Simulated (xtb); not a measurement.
xtb input (GFN1-xTB):

```bash
xtb mol.xyz --gfn 1 --sp --chrg 0 --uhf 1
```
mol.xyz:
```
9

C      0.61723220     1.81496136    -0.01180263
C      0.63017707     0.50244316    -0.00264856
C     -0.56023880    -0.34796635     0.00166745
C     -0.51540923    -1.68016968     0.01100151
H     -0.10835360     2.61332352    -0.01833770
H      1.58697970    -0.01948594     0.00227373
H     -1.51868680     0.16047769    -0.00316319
H      0.42761727    -2.21403873     0.01598836
H     -1.41812403    -2.27588747     0.01393218
```

Output:

```
-----------------------------------------------------------
     |                   =====================                   |
     |                           x T B                           |
     |                   =====================                   |
     |                         S. Grimme                         |
     |          Mulliken Center for Theoretical Chemistry        |
     |                    University of Bonn                     |
      -----------------------------------------------------------

   xtb is free software: you can redistribute it and/or modify it under
   the terms of the GNU Lesser General Public License as published by
   the Free Software Foundation, either version 3 of the License, or
   (at your option) any later version.

   xtb is distributed in the hope that it will be useful,
   but WITHOUT ANY WARRANTY; without even the implied warranty of
   MERCHANTABILITY or FITNESS FOR A PARTICULAR PURPOSE.  See the
   GNU Lesser General Public License for more details.

   Cite this work as:
   * C. Bannwarth, E. Caldeweyher, S. Ehlert, A. Hansen, P. Pracht,
     J. Seibert, S. Spicher, S. Grimme, WIREs Comput. Mol. Sci., 2020, 11,
     e01493. DOI: 10.1002/wcms.1493

   for GFN2-xTB:
   * C. Bannwarth, S. Ehlert and S. Grimme., J. Chem. Theory Comput., 2019,
     15, 1652-1671. DOI: 10.1021/acs.jctc.8b01176
   for GFN1-xTB:
   * S. Grimme, C. Bannwarth, P. Shushkov, J. Chem. Theory Comput., 2017,
     13, 1989-2009. DOI: 10.1021/acs.jctc.7b00118
   for GFN0-xTB:
   * P. Pracht, E. Caldeweyher, S. Ehlert, S. Grimme, ChemRxiv, 2019, preprint.
     DOI: 10.26434/chemrxiv.8326202.v1
   for GFN-FF:
   * S. Spicher and S. Grimme, Angew. Chem. Int. Ed., 2020, 59, 15665-15673.
     DOI: 10.1002/anie.202004239

   for ALPB and GBSA implicit solvation:
   * S. Ehlert, M. Stahn, S. Spicher, S. Grimme, J. Chem. Theory Comput.,
     2021, 17, 4250-4261. DOI: 10.1021/acs.jctc.1c00471

   for ddCOSMO and CPCM-X implicit solvation:
   * M. Stahn, S. Ehlert, S. Grimme, J. Phys. Chem. A,
     2023, XX, XXXX-XXXX. DOI: 10.1021/acs.jpca.3c04382

   for DFT-D4:
   * E. Caldeweyher, C. Bannwarth and S. Grimme, J. Chem. Phys., 2017,
     147, 034112. DOI: 10.1063/1.4993215
   * E. Caldeweyher, S. Ehlert, A. Hansen, H. Neugebauer, S. Spicher,
     C. Bannwarth and S. Grimme, J. Chem. Phys., 2019, 150, 154122.
     DOI: 10.1063/1.5090222
   * E. Caldeweyher, J.-M. Mewes, S. Ehlert and S. Grimme, Phys. Chem. Chem. Phys.
     2020, 22, 8499-8512. DOI: 10.1039/D0CP00502A

   for sTDA-xTB:
   * S. Grimme and C. Bannwarth, J. Chem. Phys., 2016, 145, 054103.
     DOI: 10.1063/1.4959605

   in the mass-spec context:
   * V. Asgeirsson, C. Bauer and S. Grimme, Chem. Sci., 2017, 8, 4879.
[...]
      -------------------------------------------------------------
                  HL-Gap            0.0812622 Eh            2.2113 eV
             Fermi-level           -0.3574952 Eh           -9.7279 eV

 SCC (total)                   0 d,  0 h,  0 min,  0.009 sec
 SCC setup                      ...        0 min,  0.000 sec (  2.027%)
 Dispersion                     ...        0 min,  0.000 sec (  1.515%)
 classical contributions        ...        0 min,  0.000 sec (  0.409%)
 integral evaluation            ...        0 min,  0.002 sec ( 21.953%)
 iterations                     ...        0 min,  0.003 sec ( 29.112%)
 molecular gradient             ...        0 min,  0.004 sec ( 40.842%)
 printout                       ...        0 min,  0.000 sec (  3.460%)

         :::::::::::::::::::::::::::::::::::::::::::::::::::::
         ::                     SUMMARY                     ::
         :::::::::::::::::::::::::::::::::::::::::::::::::::::
         :: total energy             -10.986093275013 Eh    ::
         :: gradient norm              0.020071635721 Eh/a0 ::
         :: HOMO-LUMO gap              2.211255871223 eV    ::
         ::.................................................::
         :: SCC energy               -11.189396631845 Eh    ::
         :: -> electrostatic           0.000730176478 Eh    ::
         :: repulsion energy           0.205724775404 Eh    ::
         :: dispersion energy         -0.002421418572 Eh    ::
         :: halogen bond corr.         0.000000000000 Eh    ::
         :: add. restraining           0.000000000000 Eh    ::
         :: total charge               0.000000000000 e     ::
         :::::::::::::::::::::::::::::::::::::::::::::::::::::

           -------------------------------------------------
          |                Property Printout                |
           -------------------------------------------------

    * Orbital Energies and Occupations

         #    Occupation            Energy/Eh            Energy/eV
      -------------------------------------------------------------
         1        2.0000           -0.6549034             -17.8208
         2        2.0000           -0.6374584             -17.3461
         3        2.0000           -0.5988711             -16.2961
         4        2.0000           -0.5915105             -16.0958
         5        2.0000           -0.5536552             -15.0657
         6        2.0000           -0.5319781             -14.4759
         7        2.0000           -0.5040674             -13.7164
         8        2.0000           -0.4880713             -13.2811
         9        2.0000           -0.4859000             -13.2220
        10        2.0000           -0.4236167             -11.5272
        11        1.0000           -0.3625421              -9.8653 (HOMO)
        12                         -0.2812799              -7.6540 (LUMO)
        13                         -0.1819070              -4.9499
        14                         -0.1166281              -3.1736
        15                         -0.1058123              -2.8793
        16                         -0.0855356              -2.3275
        17                         -0.0778564              -2.1186
Note: The following floating-point exceptions are signalling: IEEE_DENORMAL
normal termination of xtb
        18                         -0.0529215              -1.4401
        19                          0.1719614               4.6793
        20                          0.2221262               6.0444
        21                          0.2437441               6.6326
        22                          0.3073631               8.3638
       ...                                ...                  ...
        26                          0.7152401              19.4627
      -------------------------------------------------------------
                  HL-Gap            0.0812622 Eh            2.2113 eV
             Fermi-level           -0.3574952 Eh           -9.7279 eV

  Mulliken/CM5 charges         n(s)   n(p)   n(d)
     1C    -0.08661 -0.14083   1.174  2.912  0.000
     2C    -0.01736 -0.07218   1.059  2.958  0.000
     3C    -0.00533 -0.06506   1.066  2.940  0.000
     4C    -0.07540 -0.17763   1.050  3.026  0.000
     5H     0.04440  0.09677   0.956  0.000  0.000
     6H     0.03967  0.09586   0.960  0.000  0.000
     7H     0.03028  0.08676   0.970  0.000  0.000
     8H     0.03320  0.08642   0.967  0.000  0.000
     9H     0.03714  0.08990   0.963  0.000  0.000

Wiberg/Mayer (AO) data.
largest (>0.10) Wiberg bond orders for each atom

 ---------------------------------------------------------------------------
     #   Z sym  total        # sym  WBO       # sym  WBO       # sym  WBO
 ---------------------------------------------------------------------------
     1   6 C    3.244 --     2 C    1.989     5 H    0.991     4 C    0.139
     2   6 C    3.992 --     1 C    1.989     3 C    1.042     6 H    0.941
     3   6 C    3.987 --     4 C    1.897     2 C    1.042     7 H    0.972
     4   6 C    3.997 --     3 C    1.897     8 H    0.979     9 H    0.976
                             1 C    0.139
     5   1 H    1.006 --     1 C    0.991
     6   1 H    1.010 --     2 C    0.941
     7   1 H    1.004 --     3 C    0.972
     8   1 H    1.004 --     4 C    0.979
     9   1 H    1.006 --     4 C    0.976
 ---------------------------------------------------------------------------

Topologies differ in total number of bonds
Writing topology from bond orders to xtbtopo.mol

 dipole moment from electron density (au)
     X       Y       Z
  -0.2344  -0.2133   0.0012  total (Debye):    0.806

           -------------------------------------------------
          | TOTAL ENERGY              -10.986093275013 Eh   |
          | GRADIENT NORM               0.020071635721 Eh/α |
          | HOMO-LUMO GAP               2.211255871223 eV   |
           -------------------------------------------------

------------------------------------------------------------------------
------------------------------------------------------------------------
 total:
 SCF:
```
